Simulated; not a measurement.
**CH4Si (triplet): one geometry, many settings at distance C1–H5 along a hydrogen transfer = 1.715 Å**

What do other methods and options give for CH4Si (triplet) at this geometry, and how long do they take?

Method: the settings change from run to run; program: unnamed code, Gaussian basis.

2 further runs of the same task are left out: 2 that didn't finish.

## Step 1: What is computed

The geometry derives from fragments relaxed apart (PBE0/def2-TZVP) and kept rigid, so it is no stationary point. A hydrogen atom is moved between rigid fragments.

6 atoms, charge 0, spin multiplicity 3.

Atoms are counted from 1 here; the program's logs count them from 0.

Bond lengths: C1–H2 1.090 Å, C1–H3 1.090 Å, C1–H4 1.090 Å, H5–Si6 1.544 Å. Angles: H2–C1–H3 109.5°, H2–C1–H4 109.5°, H3–C1–H4 109.5°.

## Step 2: CCSD/cc-pVDZ

in.yaml

```yaml
crystal:
  periodic: [false, false, false]
  atoms:
    - {symbol: C, position_ang: [-2.088494, 0.000000, 0.000000]}
    - {symbol: H, position_ang: [-2.451700, 1.027301, 0.000000]}
    - {symbol: H, position_ang: [-2.451700, -0.513650, 0.889668]}
    - {symbol: H, position_ang: [-2.451700, -0.513650, -0.889669]}
    - {symbol: H, position_ang: [-0.373494, 0.000000, 0.000000]}
    - {symbol: Si, position_ang: [1.170506, 0.000000, 0.000000]}
basis:
  gaussian: {orbitals: cc-pVDZ, fitting: {mean_field: def2-universal-jkfit}}
magnetization: {spin_polarized: false, initial_magnetization: 2}
hamiltonian: {xc: {name: B3LYP}}
correlation: {method: ccsd, electrons: outside_noble_gas}
scf: {lower_state_search: off}
```

On the command line:

```
> dft run in.yaml --threads 1 --pin off --events-out ev --progress --plain --max-ram 2393MiB
```

What it wrote, shortened:

```text
Functional definition: B3LYP
  name "B3LYP"
  cite "Stephens, Devlin, Chabalowski & Frisch, J. Phys. Chem. 98, 11623 (1994) doi:10.1021/j100096a001"
  cite "Becke, Phys. Rev. A 38, 3098 (1988) doi:10.1103/PhysRevA.38.3098"
  cite "Lee, Yang & Parr, Phys. Rev. B 37, 785 (1988) doi:10.1103/PhysRevB.37.785"
  cite "Vosko, Wilk & Nusair, Can. J. Phys. 58, 1200 (1980) doi:10.1139/p80-159"
[...]
275 factors; integrals over basis functions are off by at most 2.6e-1 eV
[...]
mean field -8975.24739887 eV, -329.8342582673 hartree, gradient 7.2e-6 eV, S^2 2.000000; 0 other end points of the search recorded, 0 dependent functions left out
6 core orbitals not correlated: weight in the atoms' cores, before any rotation towards them, 1.000 or more for the frozen orbitals, at most 0.000 for the correlated occupied ones
reference -8950.96652357 eV, -328.9419525583 hartree; 7, 5 occupied and 39, 41 virtual orbitals, 275 factors
second order -6.03037461 eV of doubles, -0.33425731 eV of singles
cycle   1  -7.03774327 eV  change   -6.7e-1 eV  update   7.5e-2
[...]
cycle  10  -7.37910199 eV  change    5.8e-6 eV  update   6.6e-6
Total energy: -8958.34562556 eV, -329.2131295546 hartree
Checks for a lower state left out: stability, starts, cluster_reference, orbital_swaps, neighbouring_geometries, increment
```

It took 1.1 s on 1 thread of Arm Neoverse V2, shared host.

From the report: correlation -7.3791 eV; T1 0.022; largest double amplitude 0.07. The orbitals are Kohn-Sham ones, so correlation energy and T1 don't compare with those on Hartree-Fock orbitals.

## Step 3: CCSD on UHF/cc-pVDZ

in.yaml, as its differences from that of step 2:

```diff
@@ -11,5 +11,4 @@
   gaussian: {orbitals: cc-pVDZ, fitting: {mean_field: def2-universal-jkfit}}
-magnetization: {spin_polarized: false, initial_magnetization: 2}
-hamiltonian: {xc: {name: B3LYP}}
+magnetization: {spin_polarized: true, initial_magnetization: 2}
 correlation: {method: ccsd, electrons: outside_noble_gas}
-scf: {lower_state_search: off}
+accuracy: high
```

Launched as before.

What it wrote, shortened:

```text
Functional definition: HF
  name "HF"
  cite "Fock, Z. Phys. 61, 126 (1930) doi:10.1007/BF01340294"
  parent pbe
[...]
275 factors; integrals over basis functions are off by at most 2.6e-1 eV
[...]
mean field -8951.59084276 eV, -328.9648958652 hartree, gradient 2.2e-8 eV, S^2 2.109071; 17 other end points of the search recorded, 0 dependent functions left out
determinant -8951.59084276 eV, -328.9648958652 hartree, with singles and doubles -8958.41357291 eV, -329.2156265737 hartree
determinant -8951.59082286 eV, -328.9648951339 hartree, with singles and doubles -8958.41358035 eV, -329.2156268470 hartree
determinant -8951.58719793 eV, -328.9647619202 hartree, with singles and doubles -8958.42558443 eV, -329.2160679889 hartree
determinant -8951.26069047 eV, -328.9527629922 hartree, with singles and doubles -8958.01199669 eV, -329.2008689199 hartree
[...]
determinant -8951.58719793 eV, -328.9647619202 hartree, with singles and doubles -8958.42614886 eV, -329.2160887313 hartree
determinant -8951.26069047 eV, -328.9527629922 hartree, with singles and doubles -8958.03746259 eV, -329.2018047742 hartree
determinant -8950.77807760 eV, -328.9350272966 hartree, with singles and doubles -8957.95799838 eV, -329.1988845183 hartree
determinant -8950.68557392 eV, -328.9316278489 hartree, with singles and doubles -8958.06054490 eV, -329.2026530335 hartree
6 core orbitals not correlated: weight in the atoms' cores, before any rotation towards them, 1.000 or more for the frozen orbitals, at most 0.000 for the correlated occupied ones
reference -8951.58719793 eV, -328.9647619202 hartree; 7, 5 occupied and 39, 41 virtual orbitals, 275 factors
second order -5.56911769 eV of doubles, -0.00000000 eV of singles
cycle   1  -6.83894982 eV  change    1.1e-6 eV  update   1.6e-6
[...]
cycle  12  -6.83894992 eV  change   5.7e-10 eV  update  5.6e-10
Total energy: -8958.42614785 eV, -329.2160886941 hartree
```

Run time: 11 s. Hardware: 1 thread of Arm Neoverse V2, shared host.

From the report: ⟨S²⟩ of the determinant 2.036 (pure triplet: 2.00); correlation -6.8389 eV; T1 0.020; largest double amplitude 0.06.

## Step 4: NEVPT2(4,4)/6-31G

in.yaml, as its differences from that of step 3:

```diff
@@ -10,5 +10,4 @@
 basis:
-  gaussian: {orbitals: cc-pVDZ, fitting: {mean_field: def2-universal-jkfit}}
-magnetization: {spin_polarized: true, initial_magnetization: 2}
-correlation: {method: ccsd, electrons: outside_noble_gas}
-accuracy: high
+  gaussian: {orbitals: 6-31G, point_charges: [{charge: 0.50, position_ang: [4.225, -0.904, -0.019]}]}
+magnetization: {spin_polarized: false, initial_magnetization: 2}
+correlation: {method: sc_nevpt2, electrons: outside_noble_gas, active_space: {window: {electrons: 4, orbitals: 4}, states: [{multiplicity: 3, weights: [1, 1]}, {multiplicity: 5, weights: [1]}]}}
```

Launched as before.

What it wrote, shortened:

```text
Functional definition: HF
  name "HF"
  cite "Fock, Z. Phys. 61, 126 (1930) doi:10.1007/BF01340294"
  parent pbe
[...]
668 factors; integrals over basis functions are off by at most 5.4e-8 eV
[...]
mean field -8950.37644129 eV, -328.9202674344 hartree, gradient 2.4e-6 eV, S^2 2.000000; 8 other end points of the search recorded, 0 dependent functions left out
reference -8950.37644129 eV, -328.9202674344 hartree; 13, 11 occupied and 17, 19 virtual orbitals, 668 factors
state -8950.53863894 eV, -328.9262280879 hartree
state -8950.51684299 eV, -328.9254271016 hartree
state -8950.53863894 eV, -328.9262280879 hartree; corrected -8953.60518851 eV, -329.0389217061 hartree
state -8950.51684299 eV, -328.9254271016 hartree; corrected -8953.58652486 eV, -329.0382358297 hartree
state -8949.02885390 eV, -328.8707445112 hartree
state -8949.02885390 eV, -328.8707445112 hartree; corrected -8951.91972508 eV, -328.9769820676 hartree
Total energy: -8953.03714615 eV, -329.0180465345 hartree
```

Wall time 0.69 s (1 thread of Arm Neoverse V2, shared host).

From the report: 36 determinants; active occupations (of the averaged states) 1.64, 1.00, 0.68, 0.68.

## Step 5: BCCD(T) on ROHF/cc-pVDZ

in.yaml

```yaml
crystal:
  periodic: [false, false, false]
  atoms:
    - {symbol: C, position_ang: [-2.088494, 0.000000, 0.000000]}
    - {symbol: H, position_ang: [-2.451700, 1.027301, 0.000000]}
    - {symbol: H, position_ang: [-2.451700, -0.513650, 0.889668]}
    - {symbol: H, position_ang: [-2.451700, -0.513650, -0.889669]}
    - {symbol: H, position_ang: [-0.373494, 0.000000, 0.000000]}
    - {symbol: Si, position_ang: [1.170506, 0.000000, 0.000000]}
basis:
  gaussian: {orbitals: cc-pVDZ}
magnetization: {spin_polarized: false, initial_magnetization: 2}
correlation: {method: bccd_t, electrons: outside_noble_gas}
scf: {lower_state_search: light}
output: {forces: true}
```

Launched as before.

What it wrote, shortened:

```text
Functional definition: HF
  name "HF"
  cite "Fock, Z. Phys. 61, 126 (1930) doi:10.1007/BF01340294"
  parent pbe
[...]
493 factors; integrals over basis functions are off by at most 1.3e-3 eV
[...]
mean field -8951.32620324 eV, -328.9551705423 hartree, gradient 2.8e-6 eV, S^2 2.000000; 8 other end points of the search recorded, 0 dependent functions left out
[...]
determinant -8951.32620324 eV, -328.9551705423 hartree, with singles and doubles -8958.42131744 eV, -329.2159111797 hartree
determinant -8950.55693007 eV, -328.9269002748 hartree, with singles and doubles -8958.06802177 eV, -329.2029278034 hartree
determinant -8951.32620324 eV, -328.9551705423 hartree, with singles and doubles -8958.42169730 eV, -329.2159251395 hartree
determinant -8950.55693007 eV, -328.9269002748 hartree, with singles and doubles -8958.07141740 eV, -329.2030525904 hartree
[...]
second order -5.69528954 eV of doubles, -0.14219731 eV of singles
cycle   1  -7.09893127 eV  change   -3.4e-3 eV  update   9.4e-3
[...]
cycle   9  -7.09197601 eV  change   5.6e-10 eV  update   1.2e-9
perturbative correction -0.17474044 eV, -0.0064215927 hartree
[...]
Total energy: -8958.59291969 eV, -329.2222174461 hartree
Atom 0 at    -2.088494     0.000000     0.000000 Å, force    -0.706895    -0.029428    -0.000000 eV/Å
Atom 1 at    -2.451700     1.027301     0.000000 Å, force     0.296969     0.724102     0.000000 eV/Å
Atom 2 at    -2.451700    -0.513650     0.889668 Å, force     0.299285    -0.348487     0.627193 eV/Å
Atom 3 at    -2.451700    -0.513650    -0.889669 Å, force     0.299285    -0.348487    -0.627193 eV/Å
Atom 4 at    -0.373494     0.000000     0.000000 Å, force    -1.505136     0.000013     0.000000 eV/Å
Atom 5 at     1.170506     0.000000     0.000000 Å, force     1.316494     0.002287     0.000000 eV/Å
Dipole moment:    -0.057605    -0.000227    -0.000000 e Å
```

Wall time 15 s (1 thread of Arm Neoverse V2, shared host); peak memory 0.29 GiB.

From the report: correlation -7.2667 eV; largest double amplitude 0.06.

## Step 6: MP2 on ROHF/def2-SVP

in.yaml, as its differences from that of step 5:

```diff
@@ -10,6 +10,5 @@
 basis:
-  gaussian: {orbitals: cc-pVDZ}
+  gaussian: {orbitals: def2-SVP}
 magnetization: {spin_polarized: false, initial_magnetization: 2}
-correlation: {method: bccd_t, electrons: outside_noble_gas}
+correlation: {method: mp2, electrons: outside_noble_gas}
 scf: {lower_state_search: light}
-output: {forces: true}
```

The command is unchanged.

What it wrote, shortened:

```text
Functional definition: HF
  name "HF"
  cite "Fock, Z. Phys. 61, 126 (1930) doi:10.1007/BF01340294"
  parent pbe
[...]
525 factors; integrals over basis functions are off by at most 1.4e-3 eV
[...]
mean field -8947.91256632 eV, -328.8297216995 hartree, gradient 2.8e-6 eV, S^2 2.000000; 8 other end points of the search recorded, 0 dependent functions left out
[...]
6 core orbitals not correlated: weight in the atoms' cores, before any rotation towards them, 1.000 or more for the frozen orbitals, at most 0.000 for the correlated occupied ones
reference -8947.91256632 eV, -328.8297216995 hartree; 7, 5 occupied and 39, 41 virtual orbitals, 525 factors
second order -5.64077365 eV of doubles, -0.13876515 eV of singles
Total energy: -8953.69210512 eV, -329.0421158328 hartree
```

Wall time 1.7 s (1 thread of Arm Neoverse V2, shared host).

## Step 7: MP2 on ROHF/cc-pVDZ

in.yaml, as its differences from that of step 6:

```diff
@@ -10,5 +10,6 @@
 basis:
-  gaussian: {orbitals: def2-SVP}
+  gaussian: {orbitals: cc-pVDZ}
 magnetization: {spin_polarized: false, initial_magnetization: 2}
-correlation: {method: mp2, electrons: outside_noble_gas}
-scf: {lower_state_search: light}
+correlation: {method: mp2, electrons: valence}
+scf: {lower_state_search: full}
+output: {forces: true}
```

Same command.

What it wrote, shortened:

```text
Functional definition: HF
  name "HF"
  cite "Fock, Z. Phys. 61, 126 (1930) doi:10.1007/BF01340294"
  parent pbe
[...]
493 factors; integrals over basis functions are off by at most 1.3e-3 eV
[...]
mean field -8951.32620324 eV, -328.9551705423 hartree, gradient 2.8e-6 eV, S^2 2.000000; 13 other end points of the search recorded, 0 dependent functions left out
[...]
6 core orbitals not correlated: weight in the atoms' cores, before any rotation towards them, 1.000 or more for the frozen orbitals, at most 0.000 for the correlated occupied ones
reference -8951.32620324 eV, -328.9551705423 hartree; 7, 5 occupied and 39, 41 virtual orbitals, 493 factors
second order -5.69528954 eV of doubles, -0.14219731 eV of singles
[...]
Total energy: -8957.16369009 eV, -329.1696942271 hartree
Atom 0 at    -2.088494     0.000000     0.000000 Å, force    -0.858706    -0.030483    -0.000000 eV/Å
Atom 1 at    -2.451700     1.027301     0.000000 Å, force     0.357682     0.585995    -0.000000 eV/Å
Atom 2 at    -2.451700    -0.513650     0.889668 Å, force     0.360376    -0.278902     0.508062 eV/Å
Atom 3 at    -2.451700    -0.513650    -0.889669 Å, force     0.360376    -0.278902    -0.508062 eV/Å
Atom 4 at    -0.373494     0.000000     0.000000 Å, force    -1.325803    -0.000004    -0.000000 eV/Å
Atom 5 at     1.170506     0.000000     0.000000 Å, force     1.106073     0.002295    -0.000000 eV/Å
Dipole moment:    -0.074995    -0.000229     0.000000 e Å
```

It took 2.3 s on 1 thread of Arm Neoverse V2, shared host.

## Step 8: MP2 on ROHF/def2-mTZVP

in.yaml, as its differences from that of step 7:

```diff
@@ -10,6 +10,6 @@
 basis:
-  gaussian: {orbitals: cc-pVDZ}
+  gaussian: {orbitals: def2-mTZVP}
 magnetization: {spin_polarized: false, initial_magnetization: 2}
-correlation: {method: mp2, electrons: valence}
+correlation: {method: mp2, electrons: outside_noble_gas}
+accuracy: high
 scf: {lower_state_search: full}
-output: {forces: true}
```

Launched as before.

What it wrote, shortened:

```text
Functional definition: HF
  name "HF"
  cite "Fock, Z. Phys. 61, 126 (1930) doi:10.1007/BF01340294"
  parent pbe
[...]
990 factors; integrals over basis functions are off by at most 3.9e-9 eV
[...]
mean field -8951.46436005 eV, -328.9602477112 hartree, gradient 2.1e-9 eV, S^2 2.000000; 14 other end points of the search recorded, 0 dependent functions left out
[...]
6 core orbitals not correlated: weight in the atoms' cores, before any rotation towards them, 1.000 or more for the frozen orbitals, at most 0.000 for the correlated occupied ones
reference -8951.46436005 eV, -328.9602477112 hartree; 7, 5 occupied and 40, 42 virtual orbitals, 990 factors
second order -4.96587321 eV of doubles, -0.12927080 eV of singles
Total energy: -8956.55950406 eV, -329.1474908000 hartree
```

Run time: 4.4 s. Hardware: 1 thread of Arm Neoverse V2, shared host.

## Step 9: CASSCF(10,7)/STO-3G

in.yaml, as its differences from that of step 8:

```diff
@@ -10,6 +10,4 @@
 basis:
-  gaussian: {orbitals: def2-mTZVP}
+  gaussian: {orbitals: STO-3G}
 magnetization: {spin_polarized: false, initial_magnetization: 2}
-correlation: {method: mp2, electrons: outside_noble_gas}
-accuracy: high
-scf: {lower_state_search: full}
+correlation: {active_space: {window: {electrons: 10, orbitals: 7}}}
```

Launched as before.

What it wrote:

```text
Functional definition: HF
  name "HF"
  cite "Fock, Z. Phys. 61, 126 (1930) doi:10.1007/BF01340294"
  parent pbe
  exchange = exact_x
  correlation = 0
209 factors; integrals over basis functions are off by at most 3.5e-5 eV
mean field evaluation 1: about -8845.8144 eV, gradient 8.5e0 eV
mean field evaluation 2: about -8845.8789 eV, gradient 8.5e0 eV
mean field evaluation 4: about -8846.6529 eV, gradient 1.6e0 eV
mean field evaluation 8: about -8846.7292 eV, gradient 2.3e-5 eV
mean field evaluation 16: about -8846.7292 eV, gradient 1.1e-6 eV
mean field evaluation 32: about -8846.7292 eV, gradient 9.5e-4 eV
mean field -8846.72920826 eV, -325.1113018750 hartree, gradient 5.8e-7 eV, S^2 2.000000; 4 other end points of the search recorded, 0 dependent functions left out
reference -8846.72920826 eV, -325.1113018750 hartree; 13, 11 occupied and 5, 7 virtual orbitals, 209 factors
state -8847.50135357 eV, -325.1396776918 hartree
Total energy: -8847.50135357 eV, -325.1396776918 hartree
```

Run time: 0.93 s. Hardware: 1 thread of Arm Neoverse V2, shared host.

From the report: 441 determinants; active occupations 2.00, 2.00, 2.00, 1.96, 1.00, 1.00, 0.04.

## Step 10: The runs in one table

Where basis and cores are those of an earlier UCCSDT(Q)/cc-pVDZ run (-8958.6325 eV), and the state is the same kind, the miss against it is given.

```
                                                            level         correlated  functions  energy (eV)  from UCCSDT(Q) (meV)    time
                                 CCSD/cc-pVDZ (on B3LYP orbitals)  outside noble gas         52   -8958.3456                 286.8   1.1 s
                                              CCSD on UHF/cc-pVDZ  outside noble gas         52   -8958.4261                 206.3    11 s
NEVPT2(4,4)/6-31G (mean of several states, beside a point charge)  outside noble gas         30   -8953.0371                        0.69 s
                                          BCCD(T) on ROHF/cc-pVDZ  outside noble gas         52   -8958.5929                  39.5    15 s
                                             MP2 on ROHF/def2-SVP  outside noble gas         52   -8953.6921                         1.7 s
                                              MP2 on ROHF/cc-pVDZ            valence         52   -8957.1637                1468.8   2.3 s
                                           MP2 on ROHF/def2-mTZVP  outside noble gas         53   -8956.5595                         4.4 s
                                              CASSCF(10,7)/STO-3G                            18   -8847.5014                        0.93 s
```

## Step 11: Summary of results

```
quantity                                                                      value
    runs                                                                          8
quickest  NEVPT2(4,4)/6-31G (mean of several states, beside a point charge), 0.69 s
 slowest                                              BCCD(T) on ROHF/cc-pVDZ, 15 s
```

**Reading.** Total energies in different bases, with other cores or another treatment of relativity can't be set against each other. BCCD(T) on ROHF/cc-pVDZ took 22 times as long as NEVPT2(4,4)/6-31G (mean of several states, beside a point charge); the jobs differ in more than the method. Among the correlated runs with a miss given, it spans +40 to +1469 meV. Cores frozen from Kohn-Sham orbitals shift the total energy.
